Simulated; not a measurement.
# AlN (triplet): correlated methods under varied settings

Aim: run AlN (triplet) at one geometry under a spread of methods and options, and see what each costs and gives.

Computed with an electronic-structure code, Gaussian basis. Level: the settings change from run to run.

10 further runs of the same task are left out: 3 that didn't finish, 7 set aside as unsound or not needed.

## 1. The system

The geometry is a PBE0/def2-TZVP stationary point (not a proven minimum) of the parent state, kept for this charge and spin.

2 atoms, charge 0, spin multiplicity 3.

Atoms are counted from 1 here; the program's logs count them from 0.

Bond lengths: Al1–N2 1.668 Å.

## 2. CCSD on UHF/def2-TZVP

in.yaml

```yaml
crystal:
  periodic: [false, false, false]
  atoms:
    - {symbol: Al, position_ang: [0.000000, 0.000000, 0.000000]}
    - {symbol: N, position_ang: [0.000000, 0.000000, 1.668087]}
basis:
  gaussian: {orbitals: def2-TZVP}
magnetization: {spin_polarized: true, initial_magnetization: 2}
correlation: {method: ccsd, electrons: outside_noble_gas}
```

Run with:

```
dft run in.yaml --threads 1 --pin off --events-out ev --progress --plain --max-ram 2393MiB
```

Standard output (excerpt; [...] marks lines left out):

```text
Functional definition: HF
  name "HF"
  cite "Fock, Z. Phys. 61, 126 (1930) doi:10.1007/BF01340294"
  parent pbe
[...]
421 factors; integrals over basis functions are off by at most 1.4e-3 eV
[...]
mean field -8062.60363563 eV, -296.2952185805 hartree, gradient 2.2e-6 eV, S^2 2.198668; 18 other end points of the search recorded, 0 dependent functions left out
determinant -8062.60363563 eV, -296.2952185805 hartree, with singles and doubles -8068.17380265 eV, -296.4999184429 hartree
determinant -8062.54341317 eV, -296.2930054458 hartree, with singles and doubles -8068.09380825 eV, -296.4969787029 hartree
determinant -8062.41316948 eV, -296.2882190783 hartree, with singles and doubles -8068.37595551 eV, -296.5073474232 hartree
determinant -8060.20178253 eV, -296.2069521071 hartree, with singles and doubles -8066.57748609 eV, -296.4412548914 hartree
determinant -8059.86794043 eV, -296.1946836361 hartree, with singles and doubles -8064.63853186 eV, -296.3699996377 hartree
determinant -8062.60363563 eV, -296.2952185805 hartree, with singles and doubles -8068.26957333 eV, -296.5034379502 hartree
determinant -8062.54341317 eV, -296.2930054458 hartree, with singles and doubles -8068.02773751 eV, -296.4945506479 hartree
determinant -8062.41316948 eV, -296.2882190783 hartree, with singles and doubles -8068.34888537 eV, -296.5063526142 hartree
6 core orbitals not correlated: weight in the atoms' cores, before any rotation towards them, 1.000 or more for the frozen orbitals, at most 0.000 for the correlated occupied ones
reference -8062.41316948 eV, -296.2882190783 hartree; 5, 3 occupied and 57, 59 virtual orbitals, 421 factors
second order -5.03248185 eV of doubles, -0.00000000 eV of singles
cycle   1  -5.93571586 eV  change    3.4e-8 eV  update   2.4e-6
Total energy: -8068.34888534 eV, -296.5063526129 hartree
```

It took 15 s on 1 thread of Arm Neoverse V2, shared host.

From the report: ⟨S²⟩ of the determinant 2.053 (pure triplet: 2.00); correlation -5.9357 eV; T1 0.069; largest double amplitude 0.09.

## 3. CCSD(T)/aug-cc-pVDZ

in.yaml

```yaml
crystal:
  periodic: [false, false, false]
  atoms:
    - {symbol: Al, position_ang: [0.000000, 0.000000, 0.000000]}
    - {symbol: N, position_ang: [0.000000, 0.000000, 1.668087]}
basis:
  gaussian: {orbitals: aug-cc-pVDZ}
magnetization: {spin_polarized: true, initial_magnetization: 2}
hamiltonian: {xc: {name: PBE0}}
correlation: {method: ccsd_t, electrons: all}
```

Same command.

Standard output (excerpt; [...] marks lines left out):

```text
Functional definition: PBE0
  name "PBE0"
  cite "Adamo & Barone, J. Chem. Phys. 110, 6158 (1999) doi:10.1063/1.478522"
  cite "Perdew, Burke & Ernzerhof, Phys. Rev. Lett. 77, 3865 (1996) doi:10.1103/PhysRevLett.77.3865"
  parent pbe
[...]
503 factors; integrals over basis functions are off by at most 6.6e-4 eV
[...]
mean field -8077.91952033 eV, -296.8580669617 hartree, gradient 5.0e-6 eV, S^2 2.020912; 2 other end points of the search recorded, 0 dependent functions left out
reference -8061.24796023 eV, -296.2453984283 hartree; 11, 9 occupied and 39, 41 virtual orbitals, 503 factors
second order -5.41032820 eV of doubles, -0.21298587 eV of singles
cycle   1  -5.54827097 eV  change    7.7e-2 eV  update   9.8e-2
[...]
cycle  13  -5.86579662 eV  change   -1.0e-5 eV  update   1.3e-5
perturbative correction -0.28894250 eV, -0.0106184409 hartree
Total energy: -8067.40269935 eV, -296.4715809192 hartree
```

It took 3.9 s on 1 thread of Arm Neoverse V2, shared host.

From the report: ⟨S²⟩ of the determinant 2.021 (pure triplet: 2.00); correlation -6.1547 eV; T1 0.007; largest double amplitude 0.05. The orbitals are Kohn-Sham ones, so correlation energy and T1 don't compare with those on Hartree-Fock orbitals.

## 4. CCSDT/STO-3G

in.yaml

```yaml
crystal:
  periodic: [false, false, false]
  atoms:
    - {symbol: Al, position_ang: [0.000000, 0.000000, 0.000000]}
    - {symbol: N, position_ang: [0.000000, 0.000000, 1.668087]}
basis:
  gaussian: {orbitals: STO-3G, point_charges: [{charge: 1.00, position_ang: [4.800, 0.583, -0.526]}]}
magnetization: {spin_polarized: false, initial_magnetization: 2}
hamiltonian: {xc: {name: PBE}, pseudopotentials: {relativity: scalar}}
correlation: {method: ccsdt, electrons: all}
scf: {lower_state_search: off}
output: {forces: true}
```

Launched as before.

Standard output (excerpt; [...] marks lines left out):

```text
Functional definition: PBE
  name "PBE"
  cite "Perdew, Burke & Ernzerhof, Phys. Rev. Lett. 77, 3865 (1996) doi:10.1103/PhysRevLett.77.3865"
  parent pbe
[...]
224 factors; integrals over basis functions are off by at most 3.4e-8 eV
[...]
mean field -7986.56205681 eV, -293.5007421017 hartree, gradient 1.6e-6 eV, S^2 2.000000; 0 other end points of the search recorded, 0 dependent functions left out
reference -7971.43430205 eV, -292.9448073681 hartree; 11, 9 occupied and 3, 5 virtual orbitals, 224 factors
second order -2.47757622 eV of doubles, -0.55432962 eV of singles
cycle   1  -2.63714561 eV  change    3.8e-1 eV  update   1.4e-1
[...]
cycle   9  -3.20553369 eV  change    1.9e-9 eV  update   2.4e-8
[...]
Total energy: -7974.63983574 eV, -293.0626085583 hartree
Relativity: scalar
Atom 0 at     0.000000     0.000000     0.000000 Å, force    -0.133075    -0.016163    -3.110517 eV/Å
Atom 1 at     0.000000     0.000000     1.668087 Å, force     0.115636     0.014045     3.072242 eV/Å
Dipole moment:    -0.091899    -0.011162    -0.432988 e Å
Checks for a lower state left out: starts, cluster_reference, orbital_swaps, neighbouring_geometries, increment
```

Run time: 4.7 s. Hardware: 1 thread of Arm Neoverse V2, shared host.

From the report: correlation -3.2055 eV; T1 0.022; largest double amplitude 0.10. The orbitals are Kohn-Sham ones, so correlation energy and T1 don't compare with those on Hartree-Fock orbitals.

## 5. CCSDT on UHF/def2-SVP

in.yaml

```yaml
crystal:
  periodic: [false, false, false]
  atoms:
    - {symbol: Al, position_ang: [0.000000, 0.000000, 0.000000]}
    - {symbol: N, position_ang: [0.000000, 0.000000, 1.668087]}
basis:
  gaussian: {orbitals: def2-SVP}
magnetization: {spin_polarized: true, initial_magnetization: 2}
correlation: {method: ccsdt, electrons: valence, diis_vectors: 2}
accuracy: high
```

The command is unchanged.

Standard output (excerpt; [...] marks lines left out):

```text
Functional definition: HF
  name "HF"
  cite "Fock, Z. Phys. 61, 126 (1930) doi:10.1007/BF01340294"
  parent pbe
[...]
568 factors; integrals over basis functions are off by at most 3.8e-9 eV
[...]
mean field -8058.31079148 eV, -296.1374594675 hartree, gradient 1.7e-8 eV, S^2 2.174061; 18 other end points of the search recorded, 0 dependent functions left out
determinant -8058.31079148 eV, -296.1374594675 hartree, with singles and doubles -8062.77242537 eV, -296.3014214888 hartree
determinant -8058.26011012 eV, -296.1355969621 hartree, with singles and doubles -8062.67997729 eV, -296.2980240846 hartree
determinant -8058.11159689 eV, -296.1301392015 hartree, with singles and doubles -8062.98818539 eV, -296.3093505234 hartree
determinant -8055.93900468 eV, -296.0502979104 hartree, with singles and doubles -8061.28311720 eV, -296.2466904233 hartree
determinant -8055.37781956 eV, -296.0296747378 hartree, with singles and doubles -8059.18471517 eV, -296.1695755708 hartree
determinant -8058.31079148 eV, -296.1374594675 hartree, with singles and doubles -8062.67502523 eV, -296.2978420998 hartree
determinant -8058.26011012 eV, -296.1355969621 hartree, with singles and doubles -8062.68020944 eV, -296.2980326162 hartree
determinant -8058.11159689 eV, -296.1301392015 hartree, with singles and doubles -8062.99642562 eV, -296.3096533461 hartree
6 core orbitals not correlated: weight in the atoms' cores, before any rotation towards them, 1.000 or more for the frozen orbitals, at most 0.000 for the correlated occupied ones
reference -8058.11159689 eV, -296.1301392015 hartree; 5, 3 occupied and 21, 23 virtual orbitals, 568 factors
second order -3.94992942 eV of doubles, -0.00000000 eV of singles
cycle   1  -4.42564829 eV  change   -4.8e-1 eV  update   9.7e-2
[...]
cycle  71  -5.11831469 eV  change   3.6e-10 eV  update  2.5e-10
Total energy: -8063.22991159 eV, -296.3182337972 hartree
```

Wall time 10 s (1 thread of Arm Neoverse V2, shared host).

From the report: ⟨S²⟩ of the determinant 2.040 (pure triplet: 2.00); correlation -5.1183 eV; T1 0.081; largest double amplitude 0.12.

## 6. CCSDT(Q)/B on ROHF/def2-mTZVP

in.yaml

```yaml
crystal:
  periodic: [false, false, false]
  atoms:
    - {symbol: Al, position_ang: [0.000000, 0.000000, 0.000000]}
    - {symbol: N, position_ang: [0.000000, 0.000000, 1.668087]}
basis:
  gaussian: {orbitals: def2-mTZVP}
magnetization: {spin_polarized: false, initial_magnetization: 2}
correlation: {method: ccsdt_q_b, electrons: outside_noble_gas}
output: {forces: true}
```

Launched as before.

Standard output (excerpt; [...] marks lines left out):

```text
Functional definition: HF
  name "HF"
  cite "Fock, Z. Phys. 61, 126 (1930) doi:10.1007/BF01340294"
  parent pbe
[...]
594 factors; integrals over basis functions are off by at most 1.3e-7 eV
[...]
mean field -8062.20624699 eV, -296.2806148171 hartree, gradient 1.8e-6 eV, S^2 2.000000; 14 other end points of the search recorded, 0 dependent functions left out
[...]
determinant -8062.20624699 eV, -296.2806148171 hartree, with singles and doubles -8066.96202183 eV, -296.4553863192 hartree
determinant -8061.96710743 eV, -296.2718266005 hartree, with singles and doubles -8067.26925308 eV, -296.4666768592 hartree
determinant -8059.77633183 eV, -296.1913170821 hartree, with singles and doubles -8065.42852157 eV, -296.3990312239 hartree
determinant -8057.14360659 eV, -296.0945662141 hartree, with singles and doubles -8063.51409249 eV, -296.3286772530 hartree
determinant -8062.20624699 eV, -296.2806148171 hartree, with singles and doubles -8066.96231049 eV, -296.4553969269 hartree
determinant -8061.96710743 eV, -296.2718266005 hartree, with singles and doubles -8067.27162117 eV, -296.4667638848 hartree
[...]
6 core orbitals not correlated: weight in the atoms' cores, before any rotation towards them, 1.000 or more for the frozen orbitals, at most 0.000 for the correlated occupied ones
reference -8061.96710743 eV, -296.2718266005 hartree; 5, 3 occupied and 30, 32 virtual orbitals, 594 factors
second order -4.21617523 eV of doubles, -0.10930701 eV of singles
cycle   1  -4.79687206 eV  change   -4.7e-1 eV  update   1.0e-1
[...]
cycle  26  -5.55564987 eV  change   -8.5e-8 eV  update   2.7e-7
perturbative correction -0.02377266 eV, -0.0008736292 hartree
[...]
Total energy: -8067.54652996 eV, -296.4768665967 hartree
Atom 0 at     0.000000     0.000000     0.000000 Å, force     0.000000    -0.000000    -3.905418 eV/Å
Atom 1 at     0.000000     0.000000     1.668087 Å, force     0.000000     0.000000     3.905418 eV/Å
Dipole moment:    -0.000000    -0.000000    -0.493535 e Å
```

It took 84 s on 1 thread of Arm Neoverse V2, shared host; peak memory 0.9 GiB.

From the report: correlation -5.5794 eV; T1 0.096; largest double amplitude 0.12.

## 7. The runs in one table

```csv
level,correlated,functions,energy (eV),time
CCSD on UHF/def2-TZVP,outside noble gas,68,-8068.3489,15 s
CCSD(T)/aug-cc-pVDZ (on PBE0 orbitals),all,50,-8067.4027,3.9 s
"CCSDT/STO-3G (beside a point charge, on PBE orbitals, relativity set)",all,14,-7974.6398,4.7 s
CCSDT on UHF/def2-SVP,valence,32,-8063.2299,10 s
CCSDT(Q)/B on ROHF/def2-mTZVP,outside noble gas,41,-8067.5465,84 s
```

## 8. Outcome

| quantity | value |
| --- | --- |
| runs | 5 |
| quickest | CCSD(T)/aug-cc-pVDZ (on PBE0 orbitals), 3.9 s |
| slowest | CCSDT(Q)/B on ROHF/def2-mTZVP, 84 s |

In words: Total energies in different bases, with other cores or another treatment of relativity can't be set against each other. CCSDT(Q)/B on ROHF/def2-mTZVP took 21 times as long as CCSD(T)/aug-cc-pVDZ (on PBE0 orbitals); the jobs differ in more than the method.
